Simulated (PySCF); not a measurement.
# formyl fluoride (CHFO): core binding energies at several levels of theory, part 3 of 3

PySCF 2.14.0. Atoms count from 0. Earlier steps stand in the parts before.

## 13. Core holes by ΔSCF: SCAN, X2C

What the job is given:

```
{"job": {"kind": "xps", "basis": "def2-TZVP"}, "charge": 0, "multiplicity": 1}
O     -0.860472    -0.890474     0.044042
C     -0.061053    -0.026342     0.031873
F      1.248929    -0.246676     0.010633
H     -0.253469     1.065109     0.036841
```

Method: delta-SCF UKS SCAN, def2-TZVP on the ionised atom, pcseg-1 elsewhere, spin-free X2C.

Standard output:

```text
ground state, core basis on atom 0 (O), 64 functions
  cycle   1  E = -213.72563363  |g| = 8.64e-01
  cycle   2  E = -212.97549584  |g| = 2.12e+00
  cycle   3  E = -213.83838448  |g| = 3.37e-01
  cycle   4  E = -213.85570425  |g| = 1.25e-01
  cycle   5  E = -213.85814338  |g| = 1.78e-02
  cycle   6  E = -213.85820194  |g| = 5.82e-03
  cycle   7  E = -213.85820881  |g| = 1.41e-03
  cycle   8  E = -213.85820973  |g| = 1.80e-04
  E(ground) = -213.85508774 Eh
hole in O 1s of atom 0
  cycle   1  E = -193.22139971  |g| = 2.13e+00
  cycle   2  E = -192.63313826  |g| = 2.07e+00
  cycle   3  E = -193.72117488  |g| = 8.83e-01
  cycle   4  E = -193.92842426  |g| = 4.38e-01
  cycle   5  E = -193.98508203  |g| = 1.19e-01
  cycle   6  E = -193.99012608  |g| = 2.55e-02
  cycle   7  E = -193.99039464  |g| = 4.13e-03
  cycle   8  E = -193.99040350  |g| = 9.91e-04
  cycle   9  E = -193.99040425  |g| = 3.47e-04
  E(ion) = -193.99009756 Eh   <S^2> = 0.7650   hole on atom = 1.000   binding energy = 540.554 eV
ground state, core basis on atom 1 (C), 64 functions
  cycle   1  E = -213.83815529  |g| = 6.80e-02
  cycle   2  E = -213.83406893  |g| = 1.61e-01
  cycle   3  E = -213.83893873  |g| = 1.62e-02
  cycle   4  E = -213.83898254  |g| = 4.31e-03
  cycle   5  E = -213.83898438  |g| = 1.23e-03
  cycle   6  E = -213.83898506  |g| = 1.40e-04
  E(ground) = -213.83877318 Eh
hole in C 1s of atom 1
  cycle   1  E = -202.41989203  |g| = 1.45e+00
  cycle   2  E = -201.43751701  |g| = 2.00e+00
  cycle   3  E = -202.56026541  |g| = 9.38e-01
  cycle   4  E = -202.80414153  |g| = 5.24e-01
  cycle   5  E = -202.89546242  |g| = 2.14e-01
  cycle   6  E = -202.91088919  |g| = 3.09e-02
  cycle   7  E = -202.91138912  |g| = 7.75e-03
  cycle   8  E = -202.91152377  |g| = 4.94e-03
  cycle   9  E = -202.91163235  |g| = 3.29e-03
  cycle  10  E = -202.91169374  |g| = 1.72e-03
  cycle  11  E = -202.91170743  |g| = 6.62e-04
  cycle  12  E = -202.91170843  |g| = 1.44e-04
  E(ion) = -202.91124615 Eh   <S^2> = 0.8216   hole on atom = 1.000   binding energy = 297.353 eV
ground state, core basis on atom 2 (F), 64 functions
  cycle   1  E = -213.87052390  |g| = 7.31e-02
  cycle   2  E = -213.86735023  |g| = 1.52e-01
  cycle   3  E = -213.87109274  |g| = 2.32e-02
  cycle   4  E = -213.87118568  |g| = 9.47e-03
  cycle   5  E = -213.87119888  |g| = 1.59e-03
  cycle   6  E = -213.87119951  |g| = 1.87e-04
  E(ground) = -213.87268320 Eh
hole in F 1s of atom 2
  cycle   1  E = -187.47012468  |g| = 2.46e+00
  cycle   2  E = -186.90669096  |g| = 2.20e+00
  cycle   3  E = -187.73528509  |g| = 1.18e+00
  cycle   4  E = -188.21418356  |g| = 5.36e-01
  cycle   5  E = -188.31981905  |g| = 6.18e-02
  cycle   6  E = -188.32095858  |g| = 1.96e-02
  cycle   7  E = -188.32112454  |g| = 3.72e-03
  cycle   8  E = -188.32113084  |g| = 7.32e-04
  cycle   9  E = -188.32113073  |g| = 1.98e-04
  E(ion) = -188.32966474 Eh   <S^2> = 0.7572   hole on atom = 1.000   binding energy = 695.061 eV
```

It took 1.5 s on 1 thread of AMD EPYC 9R45, shared host; peak memory 0.33 GiB.

Binding energies by hole, beside the orbital energy of the ground state; the difference holds orbital relaxation and, for a density functional, its self-interaction error:

```csv
hole,stands for,environment,ΔSCF (eV),−ε (eV),⟨S²⟩,measured (eV)
O1s on O0,O0,carbonyl oxygen,540.55,517.5,0.765,540.10
C1s on C1,C1,carbonyl carbon,297.35,278.3,0.822,297.10
F1s on F2,F2,fluorine bonded to C,695.06,668.1,0.757,694.70
```

Measured: gas; Reference energies for non-relativistic core ionization potentials, arXiv:2604.05920.

## 14. X-ray photoelectron lines: SCAN, X2C

What the job is given:

```
{"job": {"kind": "xps", "basis": "unc-def2-TZVP"}, "charge": 0, "multiplicity": 1}
O     -0.860472    -0.890474     0.044042
C     -0.061053    -0.026342     0.031873
F      1.248929    -0.246676     0.010633
H     -0.253469     1.065109     0.036841
```

Method: delta-SCF UKS SCAN, unc-def2-TZVP on the ionised atom, pcseg-1 elsewhere, spin-free X2C.

Standard output:

```text
ground state, core basis on atom 0 (O), 79 functions
  cycle   1  E = -213.72963947  |g| = 8.76e-01
  cycle   2  E = -212.96957984  |g| = 2.14e+00
  cycle   3  E = -213.84351190  |g| = 3.42e-01
  cycle   4  E = -213.86099994  |g| = 1.32e-01
  cycle   5  E = -213.86365933  |g| = 1.92e-02
  cycle   6  E = -213.86370872  |g| = 8.97e-03
  cycle   7  E = -213.86372628  |g| = 1.62e-03
  cycle   8  E = -213.86372699  |g| = 1.67e-04
  E(ground) = -213.86029932 Eh
hole in O 1s of atom 0
  cycle   1  E = -193.22382906  |g| = 2.21e+00
  cycle   2  E = -192.59470928  |g| = 2.31e+00
  cycle   3  E = -193.79577800  |g| = 8.16e-01
  cycle   4  E = -193.92187229  |g| = 5.41e-01
  cycle   5  E = -194.01407572  |g| = 1.08e-01
  cycle   6  E = -194.01795627  |g| = 3.46e-02
  cycle   7  E = -194.01842337  |g| = 4.30e-03
  cycle   8  E = -194.01843242  |g| = 1.02e-03
  cycle   9  E = -194.01843240  |g| = 3.38e-04
  E(ion) = -194.01758214 Eh   <S^2> = 0.7661   hole on atom = 1.000   binding energy = 539.948 eV
ground state, core basis on atom 1 (C), 79 functions
  cycle   1  E = -213.84087086  |g| = 1.31e-01
  cycle   2  E = -213.83627122  |g| = 1.70e-01
  cycle   3  E = -213.84035350  |g| = 8.66e-02
  cycle   4  E = -213.84170714  |g| = 2.22e-02
  cycle   5  E = -213.84178447  |g| = 2.60e-03
  cycle   6  E = -213.84178483  |g| = 3.67e-04
  E(ground) = -213.84127411 Eh
hole in C 1s of atom 1
  cycle   1  E = -202.41834448  |g| = 1.49e+00
  cycle   2  E = -201.35927242  |g| = 2.16e+00
  cycle   3  E = -202.60164684  |g| = 9.08e-01
  cycle   4  E = -202.79302396  |g| = 5.85e-01
  cycle   5  E = -202.90976829  |g| = 2.21e-01
  cycle   6  E = -202.92578401  |g| = 3.82e-02
  cycle   7  E = -202.92645722  |g| = 8.63e-03
  cycle   8  E = -202.92661989  |g| = 5.96e-03
  cycle   9  E = -202.92676814  |g| = 4.36e-03
  cycle  10  E = -202.92686896  |g| = 2.34e-03
  cycle  11  E = -202.92688311  |g| = 7.59e-04
  cycle  12  E = -202.92688572  |g| = 2.84e-04
  E(ion) = -202.92630045 Eh   <S^2> = 0.8346   hole on atom = 1.000   binding energy = 297.012 eV
ground state, core basis on atom 2 (F), 79 functions
  cycle   1  E = -213.87820504  |g| = 2.28e-01
  cycle   2  E = -213.87579836  |g| = 1.31e-01
  cycle   3  E = -213.87136107  |g| = 2.04e-01
  cycle   4  E = -213.87862273  |g| = 2.08e-02
  cycle   5  E = -213.87869230  |g| = 1.52e-03
  cycle   6  E = -213.87869437  |g| = 6.64e-04
  cycle   7  E = -213.87869249  |g| = 7.38e-05
  E(ground) = -213.88019855 Eh
hole in F 1s of atom 2
  cycle   1  E = -187.47645838  |g| = 2.58e+00
  cycle   2  E = -186.88037700  |g| = 2.45e+00
  cycle   3  E = -187.81072478  |g| = 1.14e+00
  cycle   4  E = -188.19668752  |g| = 6.44e-01
  cycle   5  E = -188.35285366  |g| = 5.15e-02
  cycle   6  E = -188.35366873  |g| = 1.97e-02
  cycle   7  E = -188.35383666  |g| = 3.68e-03
  cycle   8  E = -188.35384228  |g| = 8.27e-04
  cycle   9  E = -188.35384330  |g| = 2.05e-04
  E(ion) = -188.36243012 Eh   <S^2> = 0.7578   hole on atom = 1.000   binding energy = 694.374 eV
```

Wall time 1.7 s (1 thread of AMD EPYC 9R45, shared host); peak memory 0.33 GiB.

The holes in one table. −ε is the ground-state orbital energy:

```csv
hole,stands for,environment,ΔSCF (eV),−ε (eV),⟨S²⟩,measured (eV)
O1s on O0,O0,carbonyl oxygen,539.95,517.6,0.766,540.10
C1s on C1,C1,carbonyl carbon,297.01,278.5,0.835,297.10
F1s on F2,F2,fluorine bonded to C,694.37,668.1,0.758,694.70
```

Measured: gas; Reference energies for non-relativistic core ionization potentials, arXiv:2604.05920.

## 15. Core holes by ΔSCF: SCAN, non-relativistic

What the job is given:

```
{"job": {"kind": "xps", "x2c": false}, "charge": 0, "multiplicity": 1}
O     -0.860472    -0.890474     0.044042
C     -0.061053    -0.026342     0.031873
F      1.248929    -0.246676     0.010633
H     -0.253469     1.065109     0.036841
```

Method: delta-SCF UKS SCAN, pcX-2 on the ionised atom, pcseg-1 elsewhere, non-relativistic.

Standard output:

```text
ground state, core basis on atom 0 (O), 78 functions
  cycle   1  E = -213.57969478  |g| = 8.69e-01
  cycle   2  E = -212.82604326  |g| = 2.13e+00
  cycle   3  E = -213.69235845  |g| = 3.36e-01
  cycle   4  E = -213.70928301  |g| = 1.29e-01
  cycle   5  E = -213.71188554  |g| = 1.83e-02
  cycle   6  E = -213.71193851  |g| = 7.41e-03
  cycle   7  E = -213.71195150  |g| = 1.51e-03
  cycle   8  E = -213.71195003  |g| = 1.53e-04
  E(ground) = -213.70844317 Eh
hole in O 1s of atom 0
  cycle   1  E = -193.08753862  |g| = 2.21e+00
  cycle   2  E = -192.46109759  |g| = 2.31e+00
  cycle   3  E = -193.66151737  |g| = 8.10e-01
  cycle   4  E = -193.78582832  |g| = 5.38e-01
  cycle   5  E = -193.87755491  |g| = 1.03e-01
  cycle   6  E = -193.88114466  |g| = 3.22e-02
  cycle   7  E = -193.88155108  |g| = 4.24e-03
  cycle   8  E = -193.88155974  |g| = 9.99e-04
  cycle   9  E = -193.88156108  |g| = 3.15e-04
  E(ion) = -193.88072280 Eh   <S^2> = 0.7660   hole on atom = 1.000   binding energy = 539.540 eV
ground state, core basis on atom 1 (C), 78 functions
  cycle   1  E = -213.69151593  |g| = 7.82e-02
  cycle   2  E = -213.68704353  |g| = 1.68e-01
  cycle   3  E = -213.69229718  |g| = 2.11e-02
  cycle   4  E = -213.69234973  |g| = 1.39e-02
  cycle   5  E = -213.69237853  |g| = 1.74e-03
  cycle   6  E = -213.69237984  |g| = 2.24e-04
  E(ground) = -213.69177739 Eh
hole in C 1s of atom 1
  cycle   1  E = -202.27384418  |g| = 1.48e+00
  cycle   2  E = -201.21224571  |g| = 2.17e+00
  cycle   3  E = -202.45845113  |g| = 9.04e-01
  cycle   4  E = -202.64677750  |g| = 5.88e-01
  cycle   5  E = -202.76607240  |g| = 2.12e-01
  cycle   6  E = -202.78071337  |g| = 3.75e-02
  cycle   7  E = -202.78136963  |g| = 8.38e-03
  cycle   8  E = -202.78152052  |g| = 5.80e-03
  cycle   9  E = -202.78165944  |g| = 4.13e-03
  cycle  10  E = -202.78174792  |g| = 2.13e-03
  cycle  11  E = -202.78175904  |g| = 7.30e-04
  cycle  12  E = -202.78176148  |g| = 2.44e-04
  E(ion) = -202.78122268 Eh   <S^2> = 0.8326   hole on atom = 1.000   binding energy = 296.891 eV
ground state, core basis on atom 2 (F), 78 functions
  cycle   1  E = -213.72448138  |g| = 7.20e-02
  cycle   2  E = -213.72250807  |g| = 1.18e-01
  cycle   3  E = -213.72468113  |g| = 3.21e-02
  cycle   4  E = -213.72483989  |g| = 1.38e-02
  cycle   5  E = -213.72487151  |g| = 1.08e-03
  cycle   6  E = -213.72487205  |g| = 3.11e-04
  E(ground) = -213.72656427 Eh
hole in F 1s of atom 2
  cycle   1  E = -187.34903076  |g| = 2.57e+00
  cycle   2  E = -186.75197677  |g| = 2.45e+00
  cycle   3  E = -187.68524026  |g| = 1.14e+00
  cycle   4  E = -188.06854468  |g| = 6.43e-01
  cycle   5  E = -188.22386977  |g| = 5.11e-02
  cycle   6  E = -188.22466740  |g| = 1.95e-02
  cycle   7  E = -188.22483207  |g| = 3.68e-03
  cycle   8  E = -188.22483853  |g| = 8.30e-04
  cycle   9  E = -188.22483959  |g| = 2.10e-04
  E(ion) = -188.23331997 Eh   <S^2> = 0.7579   hole on atom = 1.000   binding energy = 693.707 eV
```

It took 1.7 s on 1 thread of AMD EPYC 9R45, shared host; peak memory 0.33 GiB.

The holes in one table. −ε is the ground-state orbital energy:

```csv
hole,stands for,environment,ΔSCF (eV),−ε (eV),⟨S²⟩,measured (eV)
O1s on O0,O0,carbonyl oxygen,539.54,517.3,0.766,540.10
C1s on C1,C1,carbonyl carbon,296.89,278.4,0.833,297.10
F1s on F2,F2,fluorine bonded to C,693.71,667.4,0.758,694.70
```

Measured: gas; Reference energies for non-relativistic core ionization potentials, arXiv:2604.05920.

## 16. Outcome

This closing draws on all 3 parts.

| quantity | value |
| --- | --- |
| point group | Cs |
| rotational constants (main isotopes) | 92.48, 11.87, 10.52 GHz |
| O1s binding energies, SCAN/pcX-2 | O0 539.92 eV |
| C1s binding energies, SCAN/pcX-2 | C1 296.99 eV |
| F1s binding energies, SCAN/pcX-2 | F2 694.35 eV |
| O1s binding energies, r2SCAN/pcX-2 | O0 539.86 eV |
| C1s binding energies, r2SCAN/pcX-2 | C1 296.87 eV |
| F1s binding energies, r2SCAN/pcX-2 | F2 694.25 eV |
| O1s binding energies, B3LYP/pcX-2 | O0 539.80 eV |
| C1s binding energies, B3LYP/pcX-2 | C1 297.17 eV |
| F1s binding energies, B3LYP/pcX-2 | F2 694.04 eV |
| O1s binding energies, PBE0/pcX-2 | O0 539.25 eV |
| C1s binding energies, PBE0/pcX-2 | C1 296.54 eV |
| F1s binding energies, PBE0/pcX-2 | F2 693.45 eV |
| O1s binding energies, PBE/pcX-2 | O0 538.94 eV |
| C1s binding energies, PBE/pcX-2 | C1 295.79 eV |
| F1s binding energies, PBE/pcX-2 | F2 693.13 eV |
| O1s binding energies, TPSS/pcX-2 | O0 539.78 eV |
| C1s binding energies, TPSS/pcX-2 | C1 296.63 eV |
| F1s binding energies, TPSS/pcX-2 | F2 694.12 eV |
| O1s binding energies, CAM-B3LYP/pcX-2 | O0 539.87 eV |
| C1s binding energies, CAM-B3LYP/pcX-2 | C1 297.21 eV |
| F1s binding energies, CAM-B3LYP/pcX-2 | F2 694.21 eV |
| O1s binding energies, SCAN/pcX-1 | O0 540.01 eV |
| C1s binding energies, SCAN/pcX-1 | C1 297.05 eV |
| F1s binding energies, SCAN/pcX-1 | F2 694.50 eV |
| O1s binding energies, SCAN/cc-pCVTZ | O0 540.02 eV |
| C1s binding energies, SCAN/cc-pCVTZ | C1 297.01 eV |
| F1s binding energies, SCAN/cc-pCVTZ | F2 694.44 eV |
| O1s binding energies, SCAN/def2-TZVP | O0 540.55 eV |
| C1s binding energies, SCAN/def2-TZVP | C1 297.35 eV |
| F1s binding energies, SCAN/def2-TZVP | F2 695.06 eV |
| O1s binding energies, SCAN/unc-def2-TZVP | O0 539.95 eV |
| C1s binding energies, SCAN/unc-def2-TZVP | C1 297.01 eV |
| F1s binding energies, SCAN/unc-def2-TZVP | F2 694.37 eV |
| O1s binding energies, SCAN/pcX-2, non-relativistic | O0 539.54 eV |
| C1s binding energies, SCAN/pcX-2, non-relativistic | C1 296.89 eV |
| F1s binding energies, SCAN/pcX-2, non-relativistic | F2 693.71 eV |
| property runs in this session | 13, of which 1 failed and 0 gave unsound results |

In words: Single values in the summary come from the first run of each kind that ended normally (SCAN/pcX-2), which need not be the best level. The optimisation took 6 steps and gained 0.035 eV; among the close pairs (by a distance rule), C1–H3 changed most, from 1.100 to 1.108 Å. No frequency check was run at this level, so the end point may be a saddle. At r2SCAN/pcX-2, against 3 measured binding energies, the mean signed error is -0.30 eV. At PBE0/pcX-2, against 3 measured binding energies, the mean signed error is -0.89 eV. At TPSS/pcX-2, against 3 measured binding energies, the mean signed error is -0.46 eV. At CAM-B3LYP/pcX-2, against 3 measured binding energies, the mean signed error is -0.20 eV. At SCAN/pcX-1, against 3 measured binding energies, the mean signed error is -0.12 eV. At SCAN/cc-pCVTZ, against 3 measured binding energies, the mean signed error is -0.14 eV. At SCAN/def2-TZVP, against 3 measured binding energies, the mean signed error is +0.36 eV. At SCAN/pcX-2, non-relativistic, against 3 measured binding energies, the mean signed error is -0.59 eV.
